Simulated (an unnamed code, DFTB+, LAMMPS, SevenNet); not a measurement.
**How well does each level of theory give the elastic constant C12 of fcc Rh?**

Reference value: 194 GPa (measured, temperature not stated, not corrected to a static lattice; as tabulated in Mehl and Papaconstantopoulos (1996), arXiv:mtrl-th/9602003).

```
level (code)                   value (GPa)  cell (Å³/atom)  difference (%)
-----------------------------  -----------  --------------  --------------
MEAM library.meam-Rh (LAMMPS)          192           13.72            -1.0
GFN1-xTB as cut by DFTB+               137           14.34             -29
SevenNet-0                             228           14.26           +17.5
LDA (unnamed code)                           225           13.22           +16.0
PBE (unnamed code)                           179           14.04            -7.7
r²SCAN (unnamed code)                        199           13.72            +2.6
HSE06 (unnamed code)                         201           13.49            +3.6
```

Leaving aside MEAM library.meam-Rh (such potentials are often fitted to it): The reference's temperature isn't stated, so close values are not ranked against it. Off by more than 25 %, or 35 % on the side where a correction would as a rule narrow the miss (bounds picked here): GFN1-xTB as cut by DFTB+ (-29 %).

The reference isn't brought to a static lattice, while the calculations are for one, so the differences are not the levels' errors alone. The crystal itself was run without spin with r²SCAN, HSE06; a magnetic state was not tried in these runs. GFN1-xTB as cut by DFTB+: the method was fitted mainly to molecules. GFN1-xTB as cut by DFTB+: codes differ in how they cut the long-range tail of xTB's charge interaction in a crystal, so the value belongs to this code. HSE06: hybrids on metals are sensitive to the k mesh. Each level is taken at its own relaxed cell. Cutoffs and k meshes differ between the levels. The unnamed code's density-functional and Hartree–Fock values are scalar-relativistic unless marked +SOC, with PAW data made under PBE.

Empirical potentials (MEAM library.meam-Rh) are fitted to chosen data: where that held the value shown, agreement is built in, and what lay outside the fit can be far off. Machine-learned potentials (SevenNet-0) are trained on DFT data: a solid inside that data is no test of them.

Differences are worked out from the printed values.

The unnamed code is a quantum-chemistry and plane-wave program.
